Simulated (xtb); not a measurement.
xtb input (GFN1-xTB):

```bash
xtb mol.xyz --gfn 1 --sp --chrg 0 --uhf 1
```
mol.xyz:
```
9

H      0.00176448     0.04465142     2.06832619
N      0.00115828     0.04699724     1.06365633
C      0.01248627     1.17970021     0.27461977
C     -0.01104728    -1.07509778     0.27835848
C      0.00689995     0.72175500    -1.00967507
C     -0.00779897    -0.68423451    -1.04633232
H      0.02307408     2.16873903     0.69529824
H     -0.02106132    -2.06057777     0.71251336
H     -0.01512498    -1.33453082    -1.90355730
```

Output:

```
-----------------------------------------------------------
     |                   =====================                   |
     |                           x T B                           |
     |                   =====================                   |
     |                         S. Grimme                         |
     |          Mulliken Center for Theoretical Chemistry        |
     |                    University of Bonn                     |
      -----------------------------------------------------------

   xtb is free software: you can redistribute it and/or modify it under
   the terms of the GNU Lesser General Public License as published by
   the Free Software Foundation, either version 3 of the License, or
   (at your option) any later version.

   xtb is distributed in the hope that it will be useful,
   but WITHOUT ANY WARRANTY; without even the implied warranty of
   MERCHANTABILITY or FITNESS FOR A PARTICULAR PURPOSE.  See the
   GNU Lesser General Public License for more details.

   Cite this work as:
   * C. Bannwarth, E. Caldeweyher, S. Ehlert, A. Hansen, P. Pracht,
     J. Seibert, S. Spicher, S. Grimme, WIREs Comput. Mol. Sci., 2020, 11,
     e01493. DOI: 10.1002/wcms.1493

   for GFN2-xTB:
   * C. Bannwarth, S. Ehlert and S. Grimme., J. Chem. Theory Comput., 2019,
     15, 1652-1671. DOI: 10.1021/acs.jctc.8b01176
   for GFN1-xTB:
   * S. Grimme, C. Bannwarth, P. Shushkov, J. Chem. Theory Comput., 2017,
     13, 1989-2009. DOI: 10.1021/acs.jctc.7b00118
   for GFN0-xTB:
   * P. Pracht, E. Caldeweyher, S. Ehlert, S. Grimme, ChemRxiv, 2019, preprint.
     DOI: 10.26434/chemrxiv.8326202.v1
   for GFN-FF:
   * S. Spicher and S. Grimme, Angew. Chem. Int. Ed., 2020, 59, 15665-15673.
     DOI: 10.1002/anie.202004239

   for ALPB and GBSA implicit solvation:
   * S. Ehlert, M. Stahn, S. Spicher, S. Grimme, J. Chem. Theory Comput.,
     2021, 17, 4250-4261. DOI: 10.1021/acs.jctc.1c00471

   for ddCOSMO and CPCM-X implicit solvation:
   * M. Stahn, S. Ehlert, S. Grimme, J. Phys. Chem. A,
     2023, XX, XXXX-XXXX. DOI: 10.1021/acs.jpca.3c04382

   for DFT-D4:
   * E. Caldeweyher, C. Bannwarth and S. Grimme, J. Chem. Phys., 2017,
     147, 034112. DOI: 10.1063/1.4993215
   * E. Caldeweyher, S. Ehlert, A. Hansen, H. Neugebauer, S. Spicher,
     C. Bannwarth and S. Grimme, J. Chem. Phys., 2019, 150, 154122.
     DOI: 10.1063/1.5090222
   * E. Caldeweyher, J.-M. Mewes, S. Ehlert and S. Grimme, Phys. Chem. Chem. Phys.
     2020, 22, 8499-8512. DOI: 10.1039/D0CP00502A

   for sTDA-xTB:
   * S. Grimme and C. Bannwarth, J. Chem. Phys., 2016, 145, 054103.
     DOI: 10.1063/1.4959605

   in the mass-spec context:
   * V. Asgeirsson, C. Bauer and S. Grimme, Chem. Sci., 2017, 8, 4879.
[...]

 SCC (total)                   0 d,  0 h,  0 min,  0.008 sec
 SCC setup                      ...        0 min,  0.000 sec (  1.797%)
 Dispersion                     ...        0 min,  0.000 sec (  0.934%)
 classical contributions        ...        0 min,  0.000 sec (  0.440%)
 integral evaluation            ...        0 min,  0.002 sec ( 23.334%)
 iterations                     ...        0 min,  0.002 sec ( 27.919%)
 molecular gradient             ...        0 min,  0.003 sec ( 41.780%)
 printout                       ...        0 min,  0.000 sec (  3.489%)

         :::::::::::::::::::::::::::::::::::::::::::::::::::::
         ::                     SUMMARY                     ::
         :::::::::::::::::::::::::::::::::::::::::::::::::::::
         :: total energy             -13.676385089595 Eh    ::
         :: gradient norm              0.017670276691 Eh/a0 ::
         :: HOMO-LUMO gap              3.727262100710 eV    ::
         ::.................................................::
         :: SCC energy               -13.885743247964 Eh    ::
         :: -> electrostatic           0.008878173828 Eh    ::
         :: repulsion energy           0.212168587248 Eh    ::
         :: dispersion energy         -0.002810428879 Eh    ::
         :: halogen bond corr.         0.000000000000 Eh    ::
         :: add. restraining           0.000000000000 Eh    ::
         :: total charge              -0.000000000000 e     ::
         :::::::::::::::::::::::::::::::::::::::::::::::::::::

           -------------------------------------------------
          |                Property Printout                |
           -------------------------------------------------

    * Orbital Energies and Occupations

         #    Occupation            Energy/Eh            Energy/eV
      -------------------------------------------------------------
         1        2.0000           -0.7920607             -21.5531
         2        2.0000           -0.6516273             -17.7317
         3        2.0000           -0.6346919             -17.2708
         4        2.0000           -0.5922908             -16.1171
         5        2.0000           -0.5811732             -15.8145
         6        2.0000           -0.5646179             -15.3640
         7        2.0000           -0.5218933             -14.2014
         8        2.0000           -0.5146939             -14.0055
         9        2.0000           -0.5045744             -13.7302
        10        2.0000           -0.4851947             -13.2028
        11        2.0000           -0.4154620             -11.3053
        12        2.0000           -0.3964385             -10.7876
        13        1.0000           -0.3594238              -9.7804 (HOMO)
        14                         -0.2224495              -6.0532 (LUMO)
        15                         -0.1694141              -4.6100
        16                         -0.1191520              -3.2423
        17                         -0.0980225              -2.6673
Note: The following floating-point exceptions are signalling: IEEE_DENORMAL
normal termination of xtb
        18                         -0.0842418              -2.2923
        19                         -0.0729432              -1.9849
        20                          0.1603287               4.3628
        21                          0.2096706               5.7054
        22                          0.2228467               6.0640
        23                          0.2755948               7.4993
        24                          0.3336681               9.0796
       ...                                ...                  ...
        28                          0.6786344              18.4666
      -------------------------------------------------------------
                  HL-Gap            0.1369744 Eh            3.7273 eV
             Fermi-level           -0.3344339 Eh           -9.1004 eV

  Mulliken/CM5 charges         n(s)   n(p)   n(d)
     1H     0.22433  0.41840   0.776  0.000  0.000
     2N    -0.24706 -0.61066   1.424  3.823  0.000
     3C     0.05182  0.06579   1.009  2.939  0.000
     4C     0.05749  0.07055   1.011  2.931  0.000
     5C    -0.08893 -0.08565   1.213  2.876  0.000
     6C    -0.07275 -0.11726   1.046  3.027  0.000
     7H     0.02352  0.08716   0.976  0.000  0.000
     8H     0.02499  0.08889   0.975  0.000  0.000
     9H     0.02660  0.08278   0.973  0.000  0.000

Wiberg/Mayer (AO) data.
largest (>0.10) Wiberg bond orders for each atom

 ---------------------------------------------------------------------------
     #   Z sym  total        # sym  WBO       # sym  WBO       # sym  WBO
 ---------------------------------------------------------------------------
     1   1 H    0.955 --     2 N    0.915
     2   7 N    3.466 --     4 C    1.203     3 C    1.162     1 H    0.915
     3   6 C    3.919 --     5 C    1.594     2 N    1.162     7 H    0.977
                             4 C    0.141
     4   6 C    3.923 --     6 C    1.527     2 N    1.203     8 H    0.973
                             3 C    0.141
     5   6 C    3.151 --     3 C    1.594     6 C    1.359
     6   6 C    3.980 --     4 C    1.527     5 C    1.359     9 H    0.977
     7   1 H    1.006 --     3 C    0.977
     8   1 H    1.000 --     4 C    0.973
     9   1 H    1.007 --     6 C    0.977
 ---------------------------------------------------------------------------

Topologies differ in total number of bonds
Writing topology from bond orders to xtbtopo.mol

 dipole moment from electron density (au)
     X       Y       Z
  -0.0013  -0.1974   1.1904  total (Debye):    3.067

           -------------------------------------------------
          | TOTAL ENERGY              -13.676385089595 Eh   |
          | GRADIENT NORM               0.017670276691 Eh/α |
          | HOMO-LUMO GAP               3.727262100710 eV   |
           -------------------------------------------------

------------------------------------------------------------------------
------------------------------------------------------------------------
 total:
 SCF:
```
